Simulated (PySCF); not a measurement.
# One shape, several levels: singlet [HO2]−

Wanted: a comparison of 6 runs (B2PLYP/def2-TZVPPD, B3LYP/def2-TZVPPD, M06-2X/def2-TZVPPD, PBE/def2-TZVPPD, r2SCAN/def2-TZVPPD, wB97M-V/def2-TZVPPD) of singlet [HO2]−. 

Program for the calculation: PySCF 2.14.0.

4 further runs of the same task are left out: 4 set aside as unsound or not needed.

**1. The molecule**

The species is [HO2]− (3 atoms), meant as a singlet with charge -1. As SMILES of the parent species, `[O]O`. Geometry: relaxed at PBE0-D4/def2-TZVP. That shape belongs to the parent species and isn't relaxed for this state.

Bond lengths: O1–O2 1.309 Å, O2–H3 0.975 Å. Angles: O1–O2–H3 105.8°.

**2. A single-point energy at B2PLYP/def2-TZVPPD (run 1)**

calc.py reads:

```python
from pyscf import gto, dft, mp

mol = gto.M(
    atom='''
O   -0.355150   0.941950  -0.088650
O   -0.244540  -0.359400  -0.172440
H    0.599690  -0.582550   0.261090
''',
    charge=-1,
    basis='def2-tzvppd',
    max_memory=1860,
    verbose=4,
)

mf = dft.RKS(mol, xc='0.53*HF + 0.47*B88, 0.73*LYP')
mf.conv_tol = 1e-10
mf.grids.level = 5
mf.kernel()
if not mf.converged:
    mf = mf.newton().run(mf.mo_coeff, mf.mo_occ)

pt = mp.MP2(mf, frozen=2).run()
e_tot = mf.e_tot + 0.27 * pt.e_corr
print('PT2 part  %.8f' % (0.27 * pt.e_corr))
print('E(%s) = %.9f' % ('B2PLYP', e_tot))
```

Started as:

```sh
$ OMP_NUM_THREADS=1 python calc.py
```

The program printed:

```text
PySCF version 2.14.0

[INPUT] num. atoms = 3
[INPUT] num. electrons = 18
[INPUT] charge = -1
[INPUT] spin (= nelec alpha-beta = 2S) = 0
[INPUT] symmetry False subgroup None
[INPUT] Mole.unit = angstrom
[INPUT] Symbol           X                Y                Z      unit          X                Y                Z       unit  Magmom
[INPUT]  1 O     -0.355150000000   0.941950000000  -0.088650000000 AA   -0.671136233139   1.780027523034  -0.167524220943 Bohr   0.0
[INPUT]  2 O     -0.244540000000  -0.359400000000  -0.172440000000 AA   -0.462113626501  -0.679167569169  -0.325864372920 Bohr   0.0
[INPUT]  3 H      0.599690000000  -0.582550000000   0.261090000000 AA    1.133249859640  -1.100859953865   0.493388593863 Bohr   0.0

nuclear repulsion = 32.5305569212017
number of shells = 35
number of NR pGTOs = 129
number of NR cGTOs = 97
basis = def2-tzvppd
ecp = {}

[... 59 lines left out ...]
converged SCF energy = -150.730997804567
[... 1 line left out ...]
******** <class 'pyscf.mp.mp2.RMP2'> ********
nocc = 7, nmo = 95
frozen orbitals 2
E(RMP2) = -151.340776867166  E_corr = -0.609779062599289
E(SCS-RMP2) = -151.324637304977  E_corr = -0.593639500409857
E_corr(same-spin) = -0.159340816972257
E_corr(oppo-spin) = -0.450438245627032
PT2 part  -0.16464035
E(B2PLYP) = -150.895638151
```

It took 15 s on 1 thread of Arm Neoverse N1, shared host; peak memory 0.46 GiB.

**3. The energy at B3LYP/def2-TZVPPD (run 2)**

start.xyz reads:

```xyz
3

O     -0.355150     0.941950    -0.088650
O     -0.244540    -0.359400    -0.172440
H      0.599690    -0.582550     0.261090
```

input.py reads:

```python
from pyscf import gto, dft

mol = gto.M(
    atom='start.xyz',
    basis='def2-tzvppd',
    max_memory=1860,
    verbose=4,
    spin=0,
    charge=-1,
)

ks = dft.RKS(mol, xc='b3lyp')
ks.grids.level = 5
ks.conv_tol = 1e-10
ks.kernel()
if not ks.converged:
    ks = ks.newton().run(ks.mo_coeff, ks.mo_occ)

etot = ks.e_tot
print(f'total energy: {etot:.8f} hartree')
```

Started as:

```sh
$ OMP_NUM_THREADS=1 python input.py
```

The program printed:

```text
PySCF version 2.14.0

[INPUT] num. atoms = 3
[INPUT] num. electrons = 18
[INPUT] charge = -1
[INPUT] spin (= nelec alpha-beta = 2S) = 0
[INPUT] symmetry False subgroup None
[INPUT] Mole.unit = angstrom
[INPUT] Symbol           X                Y                Z      unit          X                Y                Z       unit  Magmom
[INPUT]  1 O     -0.355150000000   0.941950000000  -0.088650000000 AA   -0.671136233139   1.780027523034  -0.167524220943 Bohr   0.0
[INPUT]  2 O     -0.244540000000  -0.359400000000  -0.172440000000 AA   -0.462113626501  -0.679167569169  -0.325864372920 Bohr   0.0
[INPUT]  3 H      0.599690000000  -0.582550000000   0.261090000000 AA    1.133249859640  -1.100859953865   0.493388593863 Bohr   0.0

nuclear repulsion = 32.5305569212017
number of shells = 35
number of NR pGTOs = 129
number of NR cGTOs = 97
basis = def2-tzvppd
ecp = {}

******** <class 'pyscf.dft.rks.RKS'> ********
method = RKS
initial guess = minao
damping factor = 0
level_shift factor = 0
DIIS = <class 'pyscf.scf.diis.CDIIS'>
diis_start_cycle = 1
diis_space = 8
diis_damp = 0
SCF conv_tol = 1e-10
SCF conv_tol_grad = None
SCF max_cycles = 50
direct_scf = True
direct_scf_tol = 1e-13
XC library pyscf.dft.libxc version 7.0.0
    S. Lehtola, C. Steigemann, M. J.T. Oliveira, and M. A.L. Marques.,  SoftwareX 7, 1–5 (2018)
XC functionals = b3lyp
    P. J. Stephens, F. J. Devlin, C. F. Chabalowski, and M. J. Frisch.,  J. Phys. Chem. 98, 11623 (1994)
radial grids:
    Treutler-Ahlrichs [JCP 102, 346 (1995); DOI:10.1063/1.469408] (M4) radial grids

becke partition: Becke, JCP 88, 2547 (1988); DOI:10.1063/1.454033
pruning grids: <function nwchem_prune>
grids dens level: 5
symmetrized grids: False
atomic radii adjust function: <function treutler_atomic_radii_adjust>
small_rho_cutoff = 0
Set gradient conv threshold to 1e-05
Initial guess from minao.
tot grids = 109496
init E= -151.115917853552
  HOMO = -0.28708486451789  LUMO = -0.0174200785572022  gap/eV = 7.33795
cycle= 1 E= -150.81147521524  delta_E= 0.304  |g|= 0.896  |ddm|= 1.33
  HOMO = 0.220900513002164  LUMO = 0.252361277885042  gap/eV = 0.85609
cycle= 2 E= -146.643594277683  delta_E= 4.17  |g|= 3.01  |ddm|=  299
  HOMO = -0.00146397362792783  LUMO = 0.163427644380956  gap/eV = 4.48693
cycle= 3 E= -150.936997965819  delta_E= -4.29  |g|= 0.518  |ddm|=  299
  HOMO = 0.048294943851262  LUMO = 0.164302373746325  gap/eV = 3.15672
cycle= 4 E= -150.976805272645  delta_E= -0.0398  |g|= 0.308  |ddm|= 0.394
  HOMO = 0.0917902355378996  LUMO = 0.172298783728301  gap/eV = 2.19075
cycle= 5 E= -150.993702480448  delta_E= -0.0169  |g|= 0.11  |ddm|= 0.416
  HOMO = 0.0919245007853527  LUMO = 0.170313888052251  gap/eV = 2.13308
cycle= 6 E= -150.995493957075  delta_E= -0.00179  |g|= 0.0274  |ddm|= 0.0936
  HOMO = 0.0865097090848658  LUMO = 0.169446218643371  gap/eV = 2.25682
cycle= 7 E= -150.995656483485  delta_E= -0.000163  |g|= 0.00455  |ddm|= 0.0275
  HOMO = 0.0854486491924543  LUMO = 0.169094368935349  gap/eV = 2.27612
cycle= 8 E= -150.995660834036  delta_E= -4.35e-06  |g|= 0.000531  |ddm|= 0.00697
  HOMO = 0.0853495131080315  LUMO = 0.169071728172381  gap/eV = 2.27820
cycle= 9 E= -150.99566090394  delta_E= -6.99e-08  |g|= 7.05e-05  |ddm|= 0.00168
  HOMO = 0.085335269385027  LUMO = 0.169064029566781  gap/eV = 2.27838
cycle= 10 E= -150.995660906305  delta_E= -2.37e-09  |g|= 2e-05  |ddm|= 0.000575
  HOMO = 0.0853379157999016  LUMO = 0.169064324609924  gap/eV = 2.27831
cycle= 11 E= -150.995660906533  delta_E= -2.28e-10  |g|= 3.17e-06  |ddm|= 0.000205
  HOMO = 0.0853377906698998  LUMO = 0.169063797204264  gap/eV = 2.27830
cycle= 12 E= -150.995660906555  delta_E= -2.13e-11  |g|= 5.88e-07  |ddm|= 9.09e-05
  HOMO = 0.0853375278060694  LUMO = 0.169063728542008  gap/eV = 2.27831
Extra cycle  E= -150.995660906554  delta_E= 4.83e-13  |g|= 1.1e-06  |ddm|= 4.9e-06
converged SCF energy = -150.995660906554
total energy: -150.99566091 hartree
```

Wall time 15 s (1 thread of Arm Neoverse N1, shared host); peak memory 0.46 GiB.

Run 3 isn't shown in full; the table further down has it.

**4. The energy at PBE/def2-TZVPPD (run 4)**

input.py reads:

```python
from pyscf import gto, dft

molecule = gto.M(
    atom='''
O   -0.355150   0.941950  -0.088650
O   -0.244540  -0.359400  -0.172440
H    0.599690  -0.582550   0.261090
''',
    basis='def2-tzvppd',
    verbose=3,
    max_memory=1860,
    charge=-1,
)

mf = dft.RKS(molecule, xc='pbe')
mf.grids.level = 5
mf.conv_tol = 1e-10
mf.kernel()
if not mf.converged:
    mf = mf.newton().run(mf.mo_coeff, mf.mo_occ)

etot = mf.e_tot
print('E(%s) = %.9f' % ('PBE', etot))
```

Started as:

```sh
$ OMP_NUM_THREADS=1 python input.py
```

The program printed:

```text
converged SCF energy = -150.844241194404
E(PBE) = -150.844241194
```

Run time: 14 s. Hardware: 1 thread of Arm Neoverse N1, shared host; peak memory 0.46 GiB.

Run 5 isn't shown in full; the table further down has it.

**5. The energy at wB97M-V/def2-TZVPPD (run 6)**

job.py reads:

```python
from pyscf import gto, dft

mol = gto.Mole()
mol.atom = 'O -0.355150 0.941950 -0.088650; O -0.244540 -0.359400 -0.172440; H 0.599690 -0.582550 0.261090'
mol.basis = 'def2-tzvppd'
mol.verbose = 4
mol.charge = -1
mol.max_memory = 1860
mol.build()

mf = dft.RKS(mol)
mf.xc = 'wb97m-v'
mf.grids.level = 5
mf.nlcgrids.level = 1
mf.conv_tol = 1e-10
mf.kernel()
if not mf.converged:
    mf = mf.newton().run(mf.mo_coeff, mf.mo_occ)

e_tot = mf.e_tot
print('E(%s) = %.9f' % ('WB97M-V', e_tot))
```

Started as:

```sh
$ OMP_NUM_THREADS=1 python job.py
```

The program printed:

```text
PySCF version 2.14.0

[INPUT] num. atoms = 3
[INPUT] num. electrons = 18
[INPUT] charge = -1
[INPUT] spin (= nelec alpha-beta = 2S) = 0
[INPUT] symmetry False subgroup None
[INPUT] Mole.unit = angstrom
[INPUT] Symbol           X                Y                Z      unit          X                Y                Z       unit  Magmom
[INPUT]  1 O     -0.355150000000   0.941950000000  -0.088650000000 AA   -0.671136233139   1.780027523034  -0.167524220943 Bohr   0.0
[INPUT]  2 O     -0.244540000000  -0.359400000000  -0.172440000000 AA   -0.462113626501  -0.679167569169  -0.325864372920 Bohr   0.0
[INPUT]  3 H      0.599690000000  -0.582550000000   0.261090000000 AA    1.133249859640  -1.100859953865   0.493388593863 Bohr   0.0

nuclear repulsion = 32.5305569212017
number of shells = 35
number of NR pGTOs = 129
number of NR cGTOs = 97
basis = def2-tzvppd
ecp = {}

[... 69 lines left out ...]
converged SCF energy = -150.948361567776
E(WB97M-V) = -150.948361568
```

Run time: 55 s. Hardware: 1 thread of Arm Neoverse N1, shared host; peak memory 0.54 GiB.

**6. The series**

```
run                level  frozen core orbitals  nlc grid  energy (Eh)  HOMO energy (eV)  LUMO energy (eV)  HOMO–LUMO gap (eV)  wall time
  1   B2PLYP/def2-TZVPPD                     2         –  -150.895638              0.70              5.39                4.69       15 s
  2    B3LYP/def2-TZVPPD                     –         –  -150.995661              2.32              4.60                2.28       15 s
  3   M06-2X/def2-TZVPPD                     –         –  -150.928050              0.59              5.01                4.42       29 s
  4      PBE/def2-TZVPPD                     –         –  -150.844241              3.54              4.25                0.70       14 s
  5   r2SCAN/def2-TZVPPD                     –         –  -150.913319              3.46              4.81                1.35       28 s
  6  wB97M-V/def2-TZVPPD                     –         1  -150.948362             -0.30              5.53                5.83       55 s
```

**7. What came out**

| quantity | value |
| --- | --- |
| run 6: total energy | -150.94836 Eh |
| run 6: HOMO energy | -0.30 eV |
| run 6: LUMO energy | 5.53 eV |
| run 6: HOMO–LUMO gap (to an unbound level, set by the basis) | 5.83 eV |

What this shows: The HOMO–LUMO gap runs from 0.70 eV (PBE/def2-TZVPPD) to 5.83 eV (wB97M-V/def2-TZVPPD). The empty levels of an anion lie above zero and hang on the basis. Totals of different functionals can't be ranked against each other. In runs 1, 2, 3, 4, 5 the HOMO lies above zero, so the outermost electron may be held by the basis alone. All runs together took 2.6 min, the longest 55 s.
